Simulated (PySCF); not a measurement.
# CHClO (formyl chloride): levels of theory compared

We compute a comparison of 6 runs (B3LYP/STO-3G, r2SCAN/STO-3G, BCCD(T)/STO-3G, CISD/STO-3G, CCSD(T)/STO-3G, FCI/STO-3G) of CHClO (formyl chloride). 

The results are computed with PySCF 2.14.0.

2 further runs of the same task are left out: 2 set aside as unsound or not needed.

## 1. The molecule

The species is CHClO (4 atoms), meant as a singlet with charge 0. SMILES: `O=CCl`. The shape is that of a GFN2-xTB optimisation.

Bond lengths: O1–C2 1.180 Å, C2–Cl3 1.737 Å, C2–H4 1.096 Å. Angles: O1–C2–Cl3 123.2°, O1–C2–H4 126.3°, Cl3–C2–H4 110.5°.

## 2. A single-point energy at B3LYP/STO-3G (run 1)

Contents of job.py:

```python
from pyscf import gto, dft

mol = gto.M(
    atom=[
    ('O', (-0.923480, 0.247020, 0.870470)),
    ('C', (-0.159410, 0.075880, -0.012440)),
    ('Cl', (1.389520, -0.680720, 0.203440)),
    ('H', (-0.306630, 0.357830, -1.061480)),
],
    max_memory=1860,
    verbose=3,
    basis='sto-3g',
    spin=0,
)

myscf = dft.RKS(mol)
myscf.xc = 'b3lyp'
myscf.conv_tol = 1e-10
myscf.grids.level = 5
myscf.kernel()
if not myscf.converged:
    myscf = myscf.newton().run(myscf.mo_coeff, myscf.mo_occ)

etot = myscf.e_tot
print(f'total energy: {etot:.8f} hartree')
```

The run is started by

```console
$ OMP_NUM_THREADS=1 python job.py
```

The program printed:

```text
converged SCF energy = -567.556244808674
total energy: -567.55624481 hartree
```

It took 2.8 s on 1 thread of Arm Neoverse V1, shared host; peak memory 0.2 GiB.

## 3. The energy at r2SCAN/STO-3G (run 2)

Contents of run.py:

```python
from pyscf import gto, dft

mol = gto.M(
    atom='''
O     -1.745124     0.466800     1.644950
C     -0.301241     0.143392    -0.023508
Cl     2.625812    -1.286374     0.384446
H     -0.579447     0.676201    -2.005906
''',
    verbose=4,
    unit='bohr',
    spin=0,
    basis='sto-3g',
    max_memory=1860,
)

mf = dft.RKS(mol, xc='r2scan')
mf.conv_tol = 1e-10
mf.grids.level = 5
mf.kernel()
if not mf.converged:
    mf = mf.newton().run(mf.mo_coeff, mf.mo_occ)

energy = mf.e_tot
print(f'total energy: {energy:.8f} hartree')
```

The run is started by

```console
$ OMP_NUM_THREADS=1 python run.py
```

The program printed:

```text
PySCF version 2.14.0

[INPUT] num. atoms = 4
[INPUT] num. electrons = 32
[INPUT] charge = 0
[INPUT] spin (= nelec alpha-beta = 2S) = 0
[INPUT] symmetry False subgroup None
[INPUT] Mole.unit = bohr
[INPUT] Symbol           X                Y                Z      unit          X                Y                Z       unit  Magmom
[INPUT]  1 O     -0.923479851030   0.247019922057   0.870470053103 AA   -1.745124000000   0.466800000000   1.644950000000 Bohr   0.0
[INPUT]  2 C     -0.159409872195   0.075879778628  -0.012439897874 AA   -0.301241000000   0.143392000000  -0.023508000000 Bohr   0.0
[INPUT]  3 Cl     1.389519870560  -0.680719805520   0.203440062029 AA    2.625812000000  -1.286374000000   0.384446000000 Bohr   0.0
[INPUT]  4 H     -0.306630147336   0.357830159201  -1.061479742448 AA   -0.579447000000   0.676201000000  -2.005906000000 Bohr   0.0

nuclear repulsion = 89.2867334478878
number of shells = 12
number of NR pGTOs = 60
number of NR cGTOs = 20
basis = sto-3g
ecp = {}

******** <class 'pyscf.dft.rks.RKS'> ********
method = RKS
initial guess = minao
damping factor = 0
level_shift factor = 0
DIIS = <class 'pyscf.scf.diis.CDIIS'>
diis_start_cycle = 1
diis_space = 8
diis_damp = 0
SCF conv_tol = 1e-10
SCF conv_tol_grad = None
SCF max_cycles = 50
direct_scf = True
direct_scf_tol = 1e-13
XC library pyscf.dft.libxc version 7.0.0
    S. Lehtola, C. Steigemann, M. J.T. Oliveira, and M. A.L. Marques.,  SoftwareX 7, 1–5 (2018)
XC functionals = r2scan
    J. W. Furness, A. D. Kaplan, J. Ning, J. P. Perdew, and J. Sun.,  J. Phys. Chem. Lett. 11, 8208-8215 (2020)
    J. W. Furness, A. D. Kaplan, J. Ning, J. P. Perdew, and J. Sun.,  J. Phys. Chem. Lett. 11, 9248-9248 (2020)
    J. W. Furness, A. D. Kaplan, J. Ning, J. P. Perdew, and J. Sun.,  J. Phys. Chem. Lett. 11, 8208-8215 (2020)
    J. W. Furness, A. D. Kaplan, J. Ning, J. P. Perdew, and J. Sun.,  J. Phys. Chem. Lett. 11, 9248-9248 (2020)
radial grids:
    Treutler-Ahlrichs [JCP 102, 346 (1995); DOI:10.1063/1.469408] (M4) radial grids

becke partition: Becke, JCP 88, 2547 (1988); DOI:10.1063/1.454033
pruning grids: <function nwchem_prune>
grids dens level: 5
symmetrized grids: False
atomic radii adjust function: <function treutler_atomic_radii_adjust>
small_rho_cutoff = 0
Set gradient conv threshold to 1e-05
Initial guess from minao.
tot grids = 152544
init E= -567.663570851796
  HOMO = -0.315243665514333  LUMO = -0.0392494751830168  gap/eV = 7.51018
cycle= 1 E= -567.378392275732  delta_E= 0.285  |g|= 0.682  |ddm|= 2.81
  HOMO = -0.0965269247744042  LUMO = 0.0625949673715808  gap/eV = 4.32993
cycle= 2 E= -566.518317249304  delta_E= 0.86  |g|= 1.94  |ddm|=  2.8
  HOMO = -0.188935369687933  LUMO = -0.019228647232715  gap/eV = 4.61796
cycle= 3 E= -567.49500021696  delta_E= -0.977  |g|= 0.253  |ddm|= 2.39
  HOMO = -0.178611847171018  LUMO = 0.0225230332868546  gap/eV = 5.47316
cycle= 4 E= -567.522555145693  delta_E= -0.0276  |g|= 0.0807  |ddm|= 0.636
  HOMO = -0.189971480617917  LUMO = 0.00840014010415113  gap/eV = 5.39797
cycle= 5 E= -567.52486282944  delta_E= -0.00231  |g|= 0.00758  |ddm|= 0.121
  HOMO = -0.189974926969075  LUMO = 0.00863283683658378  gap/eV = 5.40439
cycle= 6 E= -567.524880001692  delta_E= -1.72e-05  |g|= 0.00155  |ddm|= 0.0111
  HOMO = -0.190134010697283  LUMO = 0.00853997401932138  gap/eV = 5.40619
cycle= 7 E= -567.524880696854  delta_E= -6.95e-07  |g|= 0.000198  |ddm|= 0.00184
  HOMO = -0.190152504654612  LUMO = 0.00852491938475408  gap/eV = 5.40629
cycle= 8 E= -567.524880708504  delta_E= -1.16e-08  |g|= 2.11e-05  |ddm|= 0.000232
  HOMO = -0.190154502371942  LUMO = 0.00852343372770359  gap/eV = 5.40630
cycle= 9 E= -567.524880708636  delta_E= -1.32e-10  |g|= 3.91e-07  |ddm|= 2.68e-05
  HOMO = -0.190154533475981  LUMO = 0.00852341507485888  gap/eV = 5.40630
cycle= 10 E= -567.524880708636  delta_E= 5.68e-13  |g|= 4.31e-09  |ddm|= 5.01e-07
  HOMO = -0.190154532264858  LUMO = 0.00852341673356505  gap/eV = 5.40630
Extra cycle  E= -567.524880708636  delta_E= -5.68e-13  |g|= 4.76e-09  |ddm|= 2.24e-08
converged SCF energy = -567.524880708636
total energy: -567.52488071 hartree
```

Run time: 3.9 s. Hardware: 1 thread of Arm Neoverse V1, shared host; peak memory 0.2 GiB.

Runs 3 to 4 aren't shown in full; the table further down has their settings and results.

## 4. The energy at CCSD(T)/STO-3G (run 5)

Contents of calc.py:

```python
from pyscf import gto, cc

system = gto.M(
    atom='O -0.923480 0.247020 0.870470; C -0.159410 0.075880 -0.012440; Cl 1.389520 -0.680720 0.203440; H -0.306630 0.357830 -1.061480',
    verbose=3,
    charge=0,
    basis='sto-3g',
    max_memory=1860,
)

calc0 = system.RHF()
calc0.conv_tol = 1e-10
calc0.kernel()
if not calc0.converged:
    calc0 = calc0.newton().run(calc0.mo_coeff, calc0.mo_occ)

mycc = cc.CCSD(calc0, frozen=7)
mycc.kernel()
e_t = mycc.ccsd_t()
etot = mycc.e_tot + e_t
print('E(%s) = %.9f' % ('CCSD(T)', etot))
```

The run is started by

```console
$ OMP_NUM_THREADS=1 python calc.py
```

The program printed:

```text
converged SCF energy = -566.368328824598
E(CCSD) = -566.5144625936722  E_corr = -0.1461337690743822
CCSD(T) correction = -0.00399214664906497
E(CCSD(T)) = -566.518454740
```

Wall time 0.8 s (1 thread of Arm Neoverse V1, shared host); peak memory 0.12 GiB.

## 5. A single-point energy at FCI/STO-3G (run 6)

Contents of input.xyz:

```xyz
4

O     -0.923480     0.247020     0.870470
C     -0.159410     0.075880    -0.012440
Cl     1.389520    -0.680720     0.203440
H     -0.306630     0.357830    -1.061480
```

Contents of job.py:

```python
# formyl chloride
from pyscf import gto, mcscf
from pyscf import fci

mol = gto.M(
    atom='input.xyz',
    max_memory=1860,
    charge=0,
    verbose=4,
    basis='sto-3g',
)

mf = mol.RHF()
mf.conv_tol = 1e-10
mf.kernel()
if not mf.converged:
    mf = mf.newton().run(mf.mo_coeff, mf.mo_occ)

cas = mcscf.CASCI(mf, mf.mo_coeff.shape[-1] - 7, (mol.nelec[0] - 7, mol.nelec[1] - 7))  # full CI above the frozen core
cas.fcisolver = fci.direct_spin0.FCI(mol)  # even spin states alone
cas.kernel()
print('<S^2> = %.4f' % cas.fcisolver.spin_square(cas.ci, cas.ncas, cas.nelecas)[0])
e_final = cas.e_tot
print('E(%s) = %.9f' % ('FCI', e_final))
```

The run is started by

```console
$ OMP_NUM_THREADS=1 python job.py
```

The program printed:

```text
PySCF version 2.14.0

[INPUT] num. atoms = 4
[INPUT] num. electrons = 32
[INPUT] charge = 0
[INPUT] spin (= nelec alpha-beta = 2S) = 0
[INPUT] symmetry False subgroup None
[INPUT] Mole.unit = angstrom
[INPUT] Symbol           X                Y                Z      unit          X                Y                Z       unit  Magmom
[INPUT]  1 O     -0.923480000000   0.247020000000   0.870470000000 AA   -1.745124281513   0.466800147290   1.644949899650 Bohr   0.0
[INPUT]  2 C     -0.159410000000   0.075880000000  -0.012440000000 AA   -0.301241241517   0.143392418332  -0.023508192990 Bohr   0.0
[INPUT]  3 Cl     1.389520000000  -0.680720000000   0.203440000000 AA    2.625812244606  -1.286374367514   0.384445882782 Bohr   0.0
[INPUT]  4 H     -0.306630000000   0.357830000000  -1.061480000000 AA   -0.579446721575   0.676200699153  -2.005906486703 Bohr   0.0

nuclear repulsion = 89.286721205928
number of shells = 12
number of NR pGTOs = 60
number of NR cGTOs = 20
basis = sto-3g
ecp = {}

******** <class 'pyscf.scf.hf.RHF'> ********
method = RHF
initial guess = minao
damping factor = 0
level_shift factor = 0
DIIS = <class 'pyscf.scf.diis.CDIIS'>
diis_start_cycle = 1
diis_space = 8
diis_damp = 0
SCF conv_tol = 1e-10
SCF conv_tol_grad = None
SCF max_cycles = 50
direct_scf = True
direct_scf_tol = 1e-13
Set gradient conv threshold to 1e-05
[... 1 set-up line as earlier in the session ...]
init E= -566.52062855823
  HOMO = -0.339340742475466  LUMO = 0.11064418129098  gap/eV = 12.24471
cycle= 1 E= -566.193582561453  delta_E= 0.327  |g|=  0.7  |ddm|= 2.73
  HOMO = -0.292630317365933  LUMO = 0.189423879024628  gap/eV = 13.11736
cycle= 2 E= -566.287833943234  delta_E= -0.0943  |g|= 0.558  |ddm|= 1.38
  HOMO = -0.380386575813481  LUMO = 0.210425977892416  gap/eV = 16.07683
cycle= 3 E= -566.365555827218  delta_E= -0.0777  |g|= 0.0486  |ddm|= 0.617
  HOMO = -0.378073497756393  LUMO = 0.247271569437581  gap/eV = 17.01651
cycle= 4 E= -566.367645284024  delta_E= -0.00209  |g|= 0.0257  |ddm|= 0.125
  HOMO = -0.388812365380613  LUMO = 0.244280930848436  gap/eV = 17.22735
cycle= 5 E= -566.36828422347  delta_E= -0.000639  |g|= 0.00738  |ddm|= 0.0946
  HOMO = -0.389812315102901  LUMO = 0.244757559352027  gap/eV = 17.26753
cycle= 6 E= -566.368328231421  delta_E= -4.4e-05  |g|= 0.00103  |ddm|= 0.0274
  HOMO = -0.390194587576777  LUMO = 0.244994883659954  gap/eV = 17.28439
cycle= 7 E= -566.368328796107  delta_E= -5.65e-07  |g|= 0.000186  |ddm|= 0.00253
  HOMO = -0.390134974697228  LUMO = 0.244918719157997  gap/eV = 17.28069
cycle= 8 E= -566.368328824306  delta_E= -2.82e-08  |g|= 1.99e-05  |ddm|= 0.000666
  HOMO = -0.390134860039128  LUMO = 0.244920483072551  gap/eV = 17.28074
cycle= 9 E= -566.368328824596  delta_E= -2.9e-10  |g|= 1.89e-06  |ddm|= 7.32e-05
  HOMO = -0.390135318187767  LUMO = 0.244920789102776  gap/eV = 17.28076
cycle= 10 E= -566.368328824598  delta_E= -2.27e-12  |g|= 3.18e-07  |ddm|= 5.95e-06
  HOMO = -0.390135330677116  LUMO = 0.244920795875158  gap/eV = 17.28076
Extra cycle  E= -566.368328824598  delta_E= 3.41e-13  |g|= 1.25e-07  |ddm|= 7.13e-07
converged SCF energy = -566.368328824598

******** <class 'pyscf.mcscf.casci.CASCI'> ********
CAS (9e+9e, 13o), ncore = 7, nvir = 0
natorb = False
canonicalization = True
sorting_mo_energy = False
******** <class 'pyscf.fci.direct_spin0.FCISolver'> ********
max. cycles = 100
conv_tol = 1e-10
davidson only = False
linear dependence = 1e-14
level shift = 0.001
max iter space = 12
nroots = 1
pspace_size = 400
spin = None
Density matrix diagonal elements [1.9919327  1.99523768 1.98351359 1.98152785 1.98059135 1.93373508
 1.99710473 1.96940038 1.97188657 0.09979395 0.04621957 0.02766075
 0.0213958 ]
CASCI converged
CASCI E = -566.519564468293  E(CI) = -68.9941391869634  S^2 = 0.0000000
<S^2> = 0.0000
E(FCI) = -566.519564468
```

It took 9.9 s on 1 thread of Arm Neoverse V1, shared host; peak memory 0.23 GiB.

## 6. Overview of the runs

| run | level | integration grid | frozen core orbitals | energy (Eh) | dipole moment (D) of the reference | HOMO energy (eV) | LUMO energy (eV) | wall time |
| --- | --- | --- | --- | --- | --- | --- | --- | --- |
| 1 | B3LYP/STO-3G | 5 | – | -567.556245 | 1.60 | -6.18 | 1.05 | 2.8 s |
| 2 | r2SCAN/STO-3G | 5 | – | -567.524881 | 1.59 | -5.17 | 0.23 | 3.9 s |
| 3 | BCCD(T)/STO-3G | – | 7 | -566.518559 | – | – | – | 1 s |
| 4 | CISD/STO-3G | – | 7 | -566.507725 | 1.82 | -10.62 | 6.66 | 0.76 s |
| 5 | CCSD(T)/STO-3G | – | 7 | -566.518455 | 1.82 | -10.62 | 6.66 | 0.8 s |
| 6 | FCI/STO-3G | – | 7 | -566.519564 | 1.82 | -10.62 | 6.66 | 9.9 s |

## 7. Results

```
                                          quantity          value
                               run 6: total energy  -566.51956 Eh
       run 6: dipole moment (Hartree–Fock density)         1.82 D
        run 6: HOMO energy (Hartree–Fock orbitals)      -10.62 eV
        run 6: LUMO energy (Hartree–Fock orbitals)        6.66 eV
      run 6: HOMO–LUMO gap (Hartree–Fock orbitals)       17.28 eV
run 6: correlation energy (7 core orbitals frozen)     -151.2 mEh
```

In words: Against full CI in this basis: BCCD(T) +1.0 mEh; CISD +11.8 mEh; CCSD(T) +1.1 mEh. Totals of different functionals can't be ranked against each other. In runs 1, 2, 3, 4, 5, 6 the basis is minimal, so the values are rough. All runs together took 19 s, the longest 9.9 s.
